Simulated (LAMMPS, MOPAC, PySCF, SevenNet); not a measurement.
## Ladder of methods for the lattice parameter a of rock-salt KCl

Reference value: 6.248 Å (measured, low temperature, zero-point motion not removed; as tabulated in Doll and Stoll (1997), arXiv:cond-mat/9707218).

```csv
level (code),value (Å)
EIM (LAMMPS),6.280
PM6 semi-empirical Hartree-Fock (MOPAC),6.119
SevenNet-l3i5,6.388
PBE (PySCF),(withheld)
Hartree–Fock (PySCF),6.511 ± 0.02
```

Question: Complete the blanks.

Answer: 
- PBE (PySCF), value (Å): 6.379 ± 0.02

Differences against the reference: EIM +0.51 %, PM6 semi-empirical Hartree-Fock (MOPAC) -2.06 %, SevenNet-l3i5 +2.24 %, PBE +2.10 %, Hartree–Fock +4.21 %.

Leaving aside EIM (such potentials are often fitted to it): Once the reference is moved by up to 0.33 % (a margin picked here for doubts on the reference and the settings, and for temperature and zero-point motion) and values within 0.10 % count as equal, the nearest can be PM6 semi-empirical Hartree-Fock (MOPAC) (-2.06 %) or PBE (+2.10 %). Farthest off among them: Hartree–Fock (+4.21 %). None of them lands within 1 %: even the nearest is off by 2.06 %.

The reference isn't brought to a static lattice, while the calculations are for one, so the differences are not the levels' errors alone. A static lattice is as a rule a little smaller than the measured one.  A ± on a computed value is a rough bar: the spread of its extrapolation, a floor set from checks against published values, or a statistical error. PM6 semi-empirical Hartree-Fock (MOPAC): the method was fitted mainly to molecules. PM6 semi-empirical Hartree-Fock (MOPAC): the run uses a supercell at the zone centre in place of a k mesh.

Empirical potentials (EIM) are fitted to chosen data: where that held the value shown, agreement is built in, and what lay outside the fit can be far off. Machine-learned potentials (SevenNet-l3i5) are trained on DFT data: a solid inside that data is no test of them.

Differences are worked out from the printed values.
